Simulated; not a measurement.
# BO (quartet): PBE, r2SCAN, PBE0, B3LYP, wB97M-V, B2PLYP, PBE-QIDH over vertical spin and charge gaps, cc-pVTZ, part 2 of 3

Gaussian basis; cc-pVTZ, all electrons in the functionals, frozen cores in the correlation of double hybrids and RPA. Earlier steps stand in the parts before.

## 18. B3LYP, charge 0, doublet

The input, in.yaml:

```yaml
crystal:
  periodic: [false, false, false]
  atoms:
    - {symbol: B, position_ang: [0.000000, 0.000000, 0.000000]}
    - {symbol: O, position_ang: [0.000000, 0.000000, 1.403204]}
basis:
  gaussian: {orbitals: cc-pVTZ}
magnetization: {spin_polarized: true, initial_magnetization: 1}
hamiltonian: {xc: {name: B3LYP}}
```

Run with:

```sh
$ dft run in.yaml --threads 1 --pin off --events-out ev --progress --plain --max-ram 2393MiB
```

The program printed (excerpt; [...] marks lines left out):

```text
Functional definition: B3LYP
  name "B3LYP"
  cite "Stephens, Devlin, Chabalowski & Frisch, J. Phys. Chem. 98, 11623 (1994) doi:10.1021/j100096a001"
  cite "Becke, Phys. Rev. A 38, 3098 (1988) doi:10.1103/PhysRevA.38.3098"
  cite "Lee, Yang & Parr, Phys. Rev. B 37, 785 (1988) doi:10.1103/PhysRevB.37.785"
  cite "Vosko, Wilk & Nusair, Can. J. Phys. 58, 1200 (1980) doi:10.1139/p80-159"
[...]
379 factors; their error is unknown
[...]
mean field -2721.75404907 eV, -100.0226164323 hartree, gradient 6.2e-5 eV, S^2 0.760178; 0 other end points of the search recorded, 0 dependent functions left out
reference -2721.75420432 eV, -100.0226221375 hartree; 7, 6 occupied and 53, 54 virtual orbitals, 379 factors
Total energy: -2721.75420432 eV, -100.0226221375 hartree
```

Run time: 0.72 s. Hardware: 1 thread of Arm Neoverse V1, shared host.

From the report: ⟨S²⟩ of the determinant 0.760 (pure doublet: 0.75).

From charge 0, quartet: -105.5 kcal/mol.

## 19. B3LYP, charge 0, sextet

in.yaml, as its differences from that of step 18:

```diff
@@ -7,3 +7,3 @@
   gaussian: {orbitals: cc-pVTZ}
-magnetization: {spin_polarized: true, initial_magnetization: 1}
+magnetization: {spin_polarized: true, initial_magnetization: 5}
 hamiltonian: {xc: {name: B3LYP}}
```

Launched as before.

The program printed (excerpt; [...] marks lines left out):

```text
Functional definition: B3LYP
  name "B3LYP"
  cite "Stephens, Devlin, Chabalowski & Frisch, J. Phys. Chem. 98, 11623 (1994) doi:10.1021/j100096a001"
  cite "Becke, Phys. Rev. A 38, 3098 (1988) doi:10.1103/PhysRevA.38.3098"
  cite "Lee, Yang & Parr, Phys. Rev. B 37, 785 (1988) doi:10.1103/PhysRevB.37.785"
  cite "Vosko, Wilk & Nusair, Can. J. Phys. 58, 1200 (1980) doi:10.1139/p80-159"
[...]
379 factors; their error is unknown
[...]
mean field -2710.34367234 eV, -99.6032928214 hartree, gradient 2.4e-5 eV, S^2 8.753335; 0 other end points of the search recorded, 0 dependent functions left out
reference -2710.34385920 eV, -99.6032996884 hartree; 9, 4 occupied and 51, 56 virtual orbitals, 379 factors
Total energy: -2710.34385920 eV, -99.6032996884 hartree
```

Run time: 0.78 s. Hardware: 1 thread of Arm Neoverse V1, shared host.

From the report: ⟨S²⟩ of the determinant 8.753 (pure sextet: 8.75).

From charge 0, quartet: +157.6 kcal/mol.

## 20. B3LYP, charge 1, triplet

in.yaml, as its differences from that of step 19:

```diff
@@ -7,3 +7,4 @@
   gaussian: {orbitals: cc-pVTZ}
-magnetization: {spin_polarized: true, initial_magnetization: 5}
+total_charge: 1
+magnetization: {spin_polarized: true, initial_magnetization: 2}
 hamiltonian: {xc: {name: B3LYP}}
```

The command is unchanged.

The program printed (excerpt; [...] marks lines left out):

```text
Functional definition: B3LYP
  name "B3LYP"
  cite "Stephens, Devlin, Chabalowski & Frisch, J. Phys. Chem. 98, 11623 (1994) doi:10.1021/j100096a001"
  cite "Becke, Phys. Rev. A 38, 3098 (1988) doi:10.1103/PhysRevA.38.3098"
  cite "Lee, Yang & Parr, Phys. Rev. B 37, 785 (1988) doi:10.1103/PhysRevB.37.785"
  cite "Vosko, Wilk & Nusair, Can. J. Phys. 58, 1200 (1980) doi:10.1139/p80-159"
[...]
379 factors; their error is unknown
[...]
mean field -2709.20689228 eV, -99.5615169249 hartree, gradient 6.4e-5 eV, S^2 2.002649; 0 other end points of the search recorded, 0 dependent functions left out
reference -2709.20704865 eV, -99.5615226715 hartree; 7, 5 occupied and 53, 55 virtual orbitals, 379 factors
Total energy: -2709.20704865 eV, -99.5615226715 hartree
```

Wall time 0.69 s (1 thread of Arm Neoverse V1, shared host).

From the report: ⟨S²⟩ of the determinant 2.003 (pure triplet: 2.00).

From charge 0, quartet: +183.8 kcal/mol.

## 21. B3LYP, charge 1, quintet

in.yaml, as its differences from that of step 20:

```diff
@@ -8,3 +8,3 @@
 total_charge: 1
-magnetization: {spin_polarized: true, initial_magnetization: 2}
+magnetization: {spin_polarized: true, initial_magnetization: 4}
 hamiltonian: {xc: {name: B3LYP}}
```

The command is unchanged.

The program printed (excerpt; [...] marks lines left out):

```text
Functional definition: B3LYP
  name "B3LYP"
  cite "Stephens, Devlin, Chabalowski & Frisch, J. Phys. Chem. 98, 11623 (1994) doi:10.1021/j100096a001"
  cite "Becke, Phys. Rev. A 38, 3098 (1988) doi:10.1103/PhysRevA.38.3098"
  cite "Lee, Yang & Parr, Phys. Rev. B 37, 785 (1988) doi:10.1103/PhysRevB.37.785"
  cite "Vosko, Wilk & Nusair, Can. J. Phys. 58, 1200 (1980) doi:10.1139/p80-159"
[...]
379 factors; their error is unknown
[...]
mean field -2702.98341081 eV, -99.3328081992 hartree, gradient 2.6e-5 eV, S^2 6.003317; 0 other end points of the search recorded, 0 dependent functions left out
reference -2702.98357637 eV, -99.3328142836 hartree; 8, 4 occupied and 52, 56 virtual orbitals, 379 factors
Total energy: -2702.98357637 eV, -99.3328142836 hartree
```

It took 0.84 s on 1 thread of Arm Neoverse V1, shared host.

From the report: ⟨S²⟩ of the determinant 6.003 (pure quintet: 6.00).

From charge 0, quartet: +327.3 kcal/mol.

## 22. wB97M-V, charge 0, quartet

The input, in.yaml:

```yaml
crystal:
  periodic: [false, false, false]
  atoms:
    - {symbol: B, position_ang: [0.000000, 0.000000, 0.000000]}
    - {symbol: O, position_ang: [0.000000, 0.000000, 1.403204]}
basis:
  gaussian: {orbitals: cc-pVTZ}
magnetization: {spin_polarized: true, initial_magnetization: 3}
hamiltonian: {xc: {name: wB97M-V}}
output: {forces: true, orbitals: {seedname: orbitals}}
```

Same command.

The program printed:

```text
Functional definition: wB97M-V
  name "wB97M-V"
  cite "Mardirossian & Head-Gordon, J. Chem. Phys. 144, 214110 (2016) doi:10.1063/1.4952647"
  cite "Becke, J. Chem. Phys. 107, 8554 (1997) doi:10.1063/1.475007"
  cite "Vydrov & Van Voorhis, J. Chem. Phys. 133, 244103 (2010) doi:10.1063/1.3521275"
  # Of w^i u^j: cxij and so on, Table III.
  parameter omega = 0.3/bohr
  parameter cx = 0.15
  parameter cx01 = 1.007
  parameter cx10 = 0.259
  parameter css00 = 0.443
  parameter css04 = -1.437
  parameter css10 = -4.535
  parameter css20 = -3.390
  parameter css43 = 4.278
  parameter cos00 = 1.000
  parameter cos10 = 1.358
  parameter cos20 = 2.924
  parameter cos21 = -8.812
  parameter cos60 = -1.390
  parameter cos61 = 9.142
  parameter b = 6.0
  parameter c = 0.01
  gx(w, u) = 1 - cx + cx01*u + cx10*w
  gss(w, u) = css00 + css04*u^4 + css10*w + css20*w^2 + css43*w^4*u^3
  gos(w, u) = cos00 + cos10*w + (cos20 + cos21*u)*w^2 + (cos60 + cos61*u)*w^6
  exchange = spin_sum(e_x_unif_sr(omega)*gx(b97_w, b97_u_x)) + cx*exact_x_sr(omega) + exact_x_lr(omega)
  correlation = spin_sum(e_c_pw_mod_same_spin*gss(b97_w, b97_u_same))
      + integral(e_c_pw_mod_opposite_spin*gos(b97_w_opposite, b97_u_opposite)) + vv10(b, c)
379 factors; their error is unknown
66 factors; integrals over basis functions are off by at most 1.6e-4 eV
mean field evaluation 1: about -2714.8308 eV, gradient 1.2e1 eV
mean field evaluation 2: about -2715.3054 eV, gradient 8.7e0 eV
mean field evaluation 4: about -2715.6867 eV, gradient 6.9e-1 eV
mean field evaluation 8: about -2715.6956 eV, gradient 1.6e-2 eV
mean field evaluation 16: about -2715.7596 eV, gradient 5.4e-1 eV
mean field evaluation 32: about -2715.6956 eV, gradient 3.0e-5 eV
mean field -2716.07393011 eV, -99.8138759105 hartree, gradient 2.8e-5 eV, S^2 3.752441; 3 other end points of the search recorded, 0 dependent functions left out
the calculation of the forces begins
reference -2716.07395848 eV, -99.8138769531 hartree; 8, 5 occupied and 52, 55 virtual orbitals, 379 factors
Total energy: -2716.07395848 eV, -99.8138769531 hartree
Atom 0 at     0.000000     0.000000     0.000000 Å, force    -0.000000     0.000000    -0.098660 eV/Å
Atom 1 at     0.000000     0.000000     1.403204 Å, force     0.000000    -0.000000     0.098660 eV/Å
Dipole moment:     0.000000     0.000000    -0.099419 e Å
```

Wall time 8 s (1 thread of Arm Neoverse V1, shared host).

From the report: ⟨S²⟩ of the determinant 3.752 (pure quartet: 3.75).

## 23. wB97M-V, charge 0, doublet

in.yaml, as its differences from that of step 22:

```diff
@@ -7,3 +7,3 @@
   gaussian: {orbitals: cc-pVTZ}
-magnetization: {spin_polarized: true, initial_magnetization: 3}
+magnetization: {spin_polarized: true, initial_magnetization: 1}
 hamiltonian: {xc: {name: wB97M-V}}
```

Same command.

The program printed:

```text
Functional definition: wB97M-V
  name "wB97M-V"
  cite "Mardirossian & Head-Gordon, J. Chem. Phys. 144, 214110 (2016) doi:10.1063/1.4952647"
  cite "Becke, J. Chem. Phys. 107, 8554 (1997) doi:10.1063/1.475007"
  cite "Vydrov & Van Voorhis, J. Chem. Phys. 133, 244103 (2010) doi:10.1063/1.3521275"
  # Of w^i u^j: cxij and so on, Table III.
  parameter omega = 0.3/bohr
  parameter cx = 0.15
  parameter cx01 = 1.007
  parameter cx10 = 0.259
  parameter css00 = 0.443
  parameter css04 = -1.437
  parameter css10 = -4.535
  parameter css20 = -3.390
  parameter css43 = 4.278
  parameter cos00 = 1.000
  parameter cos10 = 1.358
  parameter cos20 = 2.924
  parameter cos21 = -8.812
  parameter cos60 = -1.390
  parameter cos61 = 9.142
  parameter b = 6.0
  parameter c = 0.01
  gx(w, u) = 1 - cx + cx01*u + cx10*w
  gss(w, u) = css00 + css04*u^4 + css10*w + css20*w^2 + css43*w^4*u^3
  gos(w, u) = cos00 + cos10*w + (cos20 + cos21*u)*w^2 + (cos60 + cos61*u)*w^6
  exchange = spin_sum(e_x_unif_sr(omega)*gx(b97_w, b97_u_x)) + cx*exact_x_sr(omega) + exact_x_lr(omega)
  correlation = spin_sum(e_c_pw_mod_same_spin*gss(b97_w, b97_u_same))
      + integral(e_c_pw_mod_opposite_spin*gos(b97_w_opposite, b97_u_opposite)) + vv10(b, c)
379 factors; their error is unknown
66 factors; integrals over basis functions are off by at most 1.6e-4 eV
mean field evaluation 1: about -2714.6408 eV, gradient 3.8e1 eV
mean field evaluation 2: about -2685.4613 eV, gradient 9.4e1 eV
mean field evaluation 4: about -2720.7261 eV, gradient 1.3e0 eV
mean field evaluation 8: about -2720.7713 eV, gradient 1.7e-1 eV
mean field evaluation 16: about -2720.7697 eV, gradient 3.5e-4 eV
mean field -2720.76973441 eV, -99.9864435355 hartree, gradient 1.8e-5 eV, S^2 0.761112; 0 other end points of the search recorded, 0 dependent functions left out
the calculation of the forces begins
reference -2720.76976430 eV, -99.9864446341 hartree; 7, 6 occupied and 53, 54 virtual orbitals, 379 factors
Total energy: -2720.76976430 eV, -99.9864446341 hartree
Atom 0 at     0.000000     0.000000     0.000000 Å, force    -0.000000     0.000000     9.701280 eV/Å
Atom 1 at     0.000000     0.000000     1.403204 Å, force    -0.000000    -0.000000    -9.701280 eV/Å
Dipole moment:     0.000000     0.000000    -0.590077 e Å
```

Wall time 2.8 s (1 thread of Arm Neoverse V1, shared host).

From the report: ⟨S²⟩ of the determinant 0.761 (pure doublet: 0.75).

From charge 0, quartet: -108.3 kcal/mol.

## 24. wB97M-V, charge 0, sextet

The input, in.yaml:

```yaml
crystal:
  periodic: [false, false, false]
  atoms:
    - {symbol: B, position_ang: [0.000000, 0.000000, 0.000000]}
    - {symbol: O, position_ang: [0.000000, 0.000000, 1.403204]}
basis:
  gaussian: {orbitals: cc-pVTZ}
magnetization: {spin_polarized: true, initial_magnetization: 5}
hamiltonian: {xc: {name: wB97M-V}}
output: {orbitals: {seedname: orbitals}}
```

The command is unchanged.

The program printed (excerpt; [...] marks lines left out):

```text
Functional definition: wB97M-V
  name "wB97M-V"
  cite "Mardirossian & Head-Gordon, J. Chem. Phys. 144, 214110 (2016) doi:10.1063/1.4952647"
  cite "Becke, J. Chem. Phys. 107, 8554 (1997) doi:10.1063/1.475007"
  cite "Vydrov & Van Voorhis, J. Chem. Phys. 133, 244103 (2010) doi:10.1063/1.3521275"
  # Of w^i u^j: cxij and so on, Table III.
[...]
  gx(w, u) = 1 - cx + cx01*u + cx10*w
[...]
      + integral(e_c_pw_mod_opposite_spin*gos(b97_w_opposite, b97_u_opposite)) + vv10(b, c)
379 factors; their error is unknown
66 factors; integrals over basis functions are off by at most 1.6e-4 eV
[...]
mean field -2709.40573310 eV, -99.5688241902 hartree, gradient 4.9e-5 eV, S^2 8.752917; 0 other end points of the search recorded, 0 dependent functions left out
reference -2709.40576050 eV, -99.5688251971 hartree; 9, 4 occupied and 51, 56 virtual orbitals, 379 factors
Total energy: -2709.40576050 eV, -99.5688251971 hartree
```

Run time: 2.3 s. Hardware: 1 thread of Arm Neoverse V1, shared host.

From the report: ⟨S²⟩ of the determinant 8.753 (pure sextet: 8.75).

From charge 0, quartet: +153.8 kcal/mol.

## 25. wB97M-V, charge 1, triplet

The input, in.yaml:

```yaml
crystal:
  periodic: [false, false, false]
  atoms:
    - {symbol: B, position_ang: [0.000000, 0.000000, 0.000000]}
    - {symbol: O, position_ang: [0.000000, 0.000000, 1.403204]}
basis:
  gaussian: {orbitals: cc-pVTZ}
total_charge: 1
magnetization: {spin_polarized: true, initial_magnetization: 2}
hamiltonian: {xc: {name: wB97M-V}}
output: {forces: true, orbitals: {seedname: orbitals}}
```

Same command.

The program printed:

```text
Functional definition: wB97M-V
  name "wB97M-V"
  cite "Mardirossian & Head-Gordon, J. Chem. Phys. 144, 214110 (2016) doi:10.1063/1.4952647"
  cite "Becke, J. Chem. Phys. 107, 8554 (1997) doi:10.1063/1.475007"
  cite "Vydrov & Van Voorhis, J. Chem. Phys. 133, 244103 (2010) doi:10.1063/1.3521275"
  # Of w^i u^j: cxij and so on, Table III.
  parameter omega = 0.3/bohr
  parameter cx = 0.15
  parameter cx01 = 1.007
  parameter cx10 = 0.259
  parameter css00 = 0.443
  parameter css04 = -1.437
  parameter css10 = -4.535
  parameter css20 = -3.390
  parameter css43 = 4.278
  parameter cos00 = 1.000
  parameter cos10 = 1.358
  parameter cos20 = 2.924
  parameter cos21 = -8.812
  parameter cos60 = -1.390
  parameter cos61 = 9.142
  parameter b = 6.0
  parameter c = 0.01
  gx(w, u) = 1 - cx + cx01*u + cx10*w
  gss(w, u) = css00 + css04*u^4 + css10*w + css20*w^2 + css43*w^4*u^3
  gos(w, u) = cos00 + cos10*w + (cos20 + cos21*u)*w^2 + (cos60 + cos61*u)*w^6
  exchange = spin_sum(e_x_unif_sr(omega)*gx(b97_w, b97_u_x)) + cx*exact_x_sr(omega) + exact_x_lr(omega)
  correlation = spin_sum(e_c_pw_mod_same_spin*gss(b97_w, b97_u_same))
      + integral(e_c_pw_mod_opposite_spin*gos(b97_w_opposite, b97_u_opposite)) + vv10(b, c)
379 factors; their error is unknown
66 factors; integrals over basis functions are off by at most 1.6e-4 eV
mean field evaluation 1: about -2699.6498 eV, gradient 4.9e1 eV
mean field evaluation 2: about -2683.9300 eV, gradient 7.9e1 eV
mean field evaluation 4: about -2708.3964 eV, gradient 9.0e-1 eV
mean field evaluation 8: about -2708.4096 eV, gradient 4.4e-2 eV
mean field evaluation 16: about -2708.4026 eV, gradient 1.9e-4 eV
mean field -2708.40255484 eV, -99.5319580692 hartree, gradient 3.2e-5 eV, S^2 2.002346; 0 other end points of the search recorded, 0 dependent functions left out
the calculation of the forces begins
reference -2708.40258261 eV, -99.5319590896 hartree; 7, 5 occupied and 53, 55 virtual orbitals, 379 factors
Total energy: -2708.40258261 eV, -99.5319590896 hartree
Atom 0 at     0.000000     0.000000     0.000000 Å, force    -0.000000     0.000000     3.750492 eV/Å
Atom 1 at     0.000000     0.000000     1.403204 Å, force     0.000000    -0.000000    -3.750492 eV/Å
Dipole moment:     0.000000     0.000000    -0.762626 e Å
```

Wall time 2.7 s (1 thread of Arm Neoverse V1, shared host).

From the report: ⟨S²⟩ of the determinant 2.002 (pure triplet: 2.00).

From charge 0, quartet: +176.9 kcal/mol.

## 26. wB97M-V, charge 1, quintet

in.yaml, as its differences from that of step 25:

```diff
@@ -8,3 +8,3 @@
 total_charge: 1
-magnetization: {spin_polarized: true, initial_magnetization: 2}
+magnetization: {spin_polarized: true, initial_magnetization: 4}
 hamiltonian: {xc: {name: wB97M-V}}
```

The command is unchanged.

The program printed:

```text
Functional definition: wB97M-V
  name "wB97M-V"
  cite "Mardirossian & Head-Gordon, J. Chem. Phys. 144, 214110 (2016) doi:10.1063/1.4952647"
  cite "Becke, J. Chem. Phys. 107, 8554 (1997) doi:10.1063/1.475007"
  cite "Vydrov & Van Voorhis, J. Chem. Phys. 133, 244103 (2010) doi:10.1063/1.3521275"
  # Of w^i u^j: cxij and so on, Table III.
  parameter omega = 0.3/bohr
  parameter cx = 0.15
  parameter cx01 = 1.007
  parameter cx10 = 0.259
  parameter css00 = 0.443
  parameter css04 = -1.437
  parameter css10 = -4.535
  parameter css20 = -3.390
  parameter css43 = 4.278
  parameter cos00 = 1.000
  parameter cos10 = 1.358
  parameter cos20 = 2.924
  parameter cos21 = -8.812
  parameter cos60 = -1.390
  parameter cos61 = 9.142
  parameter b = 6.0
  parameter c = 0.01
  gx(w, u) = 1 - cx + cx01*u + cx10*w
  gss(w, u) = css00 + css04*u^4 + css10*w + css20*w^2 + css43*w^4*u^3
  gos(w, u) = cos00 + cos10*w + (cos20 + cos21*u)*w^2 + (cos60 + cos61*u)*w^6
  exchange = spin_sum(e_x_unif_sr(omega)*gx(b97_w, b97_u_x)) + cx*exact_x_sr(omega) + exact_x_lr(omega)
  correlation = spin_sum(e_c_pw_mod_same_spin*gss(b97_w, b97_u_same))
      + integral(e_c_pw_mod_opposite_spin*gos(b97_w_opposite, b97_u_opposite)) + vv10(b, c)
379 factors; their error is unknown
66 factors; integrals over basis functions are off by at most 1.6e-4 eV
mean field evaluation 1: about -2700.6495 eV, gradient 2.1e1 eV
mean field evaluation 2: about -2701.6884 eV, gradient 1.2e1 eV
mean field evaluation 4: about -2702.1096 eV, gradient 3.4e-1 eV
mean field evaluation 8: about -2702.1051 eV, gradient 4.5e-3 eV
mean field -2702.10512222 eV, -99.3005316889 hartree, gradient 1.8e-5 eV, S^2 6.002982; 0 other end points of the search recorded, 0 dependent functions left out
the calculation of the forces begins
reference -2702.10515176 eV, -99.3005327745 hartree; 8, 4 occupied and 52, 56 virtual orbitals, 379 factors
Total energy: -2702.10515176 eV, -99.3005327745 hartree
Atom 0 at     0.000000     0.000000     0.000000 Å, force    -0.000000     0.000000    -6.908472 eV/Å
Atom 1 at     0.000000     0.000000     1.403204 Å, force     0.000000     0.000000     6.908472 eV/Å
Dipole moment:     0.000000    -0.000000    -0.086224 e Å
```

Wall time 3.2 s (1 thread of Arm Neoverse V1, shared host).

From the report: ⟨S²⟩ of the determinant 6.003 (pure quintet: 6.00).

From charge 0, quartet: +322.1 kcal/mol.

## 27. B2PLYP, charge 0, quartet

The input, in.yaml:

```yaml
crystal:
  periodic: [false, false, false]
  atoms:
    - {symbol: B, position_ang: [0.000000, 0.000000, 0.000000]}
    - {symbol: O, position_ang: [0.000000, 0.000000, 1.403204]}
basis:
  gaussian: {orbitals: cc-pVTZ}
magnetization: {spin_polarized: true, initial_magnetization: 3}
hamiltonian: {xc: {name: B2PLYP}}
correlation: {electrons: outside_noble_gas}
```

Launched as before.

The program printed (excerpt; [...] marks lines left out):

```text
Functional definition: B2PLYP
  name "B2PLYP"
  cite "Grimme, J. Chem. Phys. 124, 034108 (2006) doi:10.1063/1.2148954"
  cite "Becke, Phys. Rev. A 38, 3098 (1988) doi:10.1103/PhysRevA.38.3098"
  cite "Lee, Yang & Parr, Phys. Rev. B 37, 785 (1988) doi:10.1103/PhysRevB.37.785"
[...]
369 factors; integrals over basis functions are off by at most 8.3e-4 eV
[...]
mean field -2713.13402357 eV, -99.7058363379 hartree, gradient 3.9e-6 eV, S^2 3.754030; 4 other end points of the search recorded, 0 dependent functions left out
2 core orbitals not correlated: weight in the atoms' cores, before any rotation towards them, 1.000 or more for the frozen orbitals, at most 0.000 for the correlated occupied ones
reference -2713.13412326 eV, -99.7058400016 hartree; 6, 3 occupied and 52, 55 virtual orbitals, 369 factors
second order -7.39388319 eV of doubles, -0.00000000 eV of singles
Total energy: -2715.13047172 eV, -99.7792044544 hartree
```

Wall time 2.1 s (1 thread of Arm Neoverse V1, shared host).

From the report: ⟨S²⟩ of the determinant 3.754 (pure quartet: 3.75).

## 28. B2PLYP, charge 0, doublet

in.yaml, as its differences from that of step 27:

```diff
@@ -7,3 +7,3 @@
   gaussian: {orbitals: cc-pVTZ}
-magnetization: {spin_polarized: true, initial_magnetization: 3}
+magnetization: {spin_polarized: true, initial_magnetization: 1}
 hamiltonian: {xc: {name: B2PLYP}}
```

Same command.

The program printed (excerpt; [...] marks lines left out):

```text
Functional definition: B2PLYP
  name "B2PLYP"
  cite "Grimme, J. Chem. Phys. 124, 034108 (2006) doi:10.1063/1.2148954"
  cite "Becke, Phys. Rev. A 38, 3098 (1988) doi:10.1103/PhysRevA.38.3098"
  cite "Lee, Yang & Parr, Phys. Rev. B 37, 785 (1988) doi:10.1103/PhysRevB.37.785"
[...]
369 factors; integrals over basis functions are off by at most 8.3e-4 eV
[...]
mean field -2716.86566481 eV, -99.8429716242 hartree, gradient 4.4e-6 eV, S^2 0.771764; 3 other end points of the search recorded, 0 dependent functions left out
2 core orbitals not correlated: weight in the atoms' cores, before any rotation towards them, 1.000 or more for the frozen orbitals, at most 0.000 for the correlated occupied ones
reference -2716.86576261 eV, -99.8429752181 hartree; 5, 4 occupied and 53, 54 virtual orbitals, 369 factors
second order -11.46286500 eV of doubles, -0.00000000 eV of singles
Total energy: -2719.96073616 eV, -99.9567133982 hartree
```

It took 2 s on 1 thread of Arm Neoverse V1, shared host.

From the report: ⟨S²⟩ of the determinant 0.772 (pure doublet: 0.75).

From charge 0, quartet: -111.4 kcal/mol.

## 29. B2PLYP, charge 0, sextet

in.yaml, as its differences from that of step 28:

```diff
@@ -7,3 +7,3 @@
   gaussian: {orbitals: cc-pVTZ}
-magnetization: {spin_polarized: true, initial_magnetization: 1}
+magnetization: {spin_polarized: true, initial_magnetization: 5}
 hamiltonian: {xc: {name: B2PLYP}}
```

Same command.

The program printed (excerpt; [...] marks lines left out):

```text
Functional definition: B2PLYP
  name "B2PLYP"
  cite "Grimme, J. Chem. Phys. 124, 034108 (2006) doi:10.1063/1.2148954"
  cite "Becke, Phys. Rev. A 38, 3098 (1988) doi:10.1103/PhysRevA.38.3098"
  cite "Lee, Yang & Parr, Phys. Rev. B 37, 785 (1988) doi:10.1103/PhysRevB.37.785"
[...]
369 factors; integrals over basis functions are off by at most 8.3e-4 eV
[...]
mean field -2706.95803087 eV, -99.4788727925 hartree, gradient 2.6e-6 eV, S^2 8.754983; 0 other end points of the search recorded, 0 dependent functions left out
2 core orbitals not correlated: weight in the atoms' cores, before any rotation towards them, 1.000 or more for the frozen orbitals, at most 0.000 for the correlated occupied ones
reference -2706.95815059 eV, -99.4788771922 hartree; 7, 2 occupied and 51, 56 virtual orbitals, 369 factors
second order -5.41654480 eV of doubles, -0.00000000 eV of singles
Total energy: -2708.42061769 eV, -99.5326218666 hartree
```

Run time: 0.91 s. Hardware: 1 thread of Arm Neoverse V1, shared host.

From the report: ⟨S²⟩ of the determinant 8.755 (pure sextet: 8.75).

From charge 0, quartet: +154.7 kcal/mol.

(Continued in part 3 of 3.)
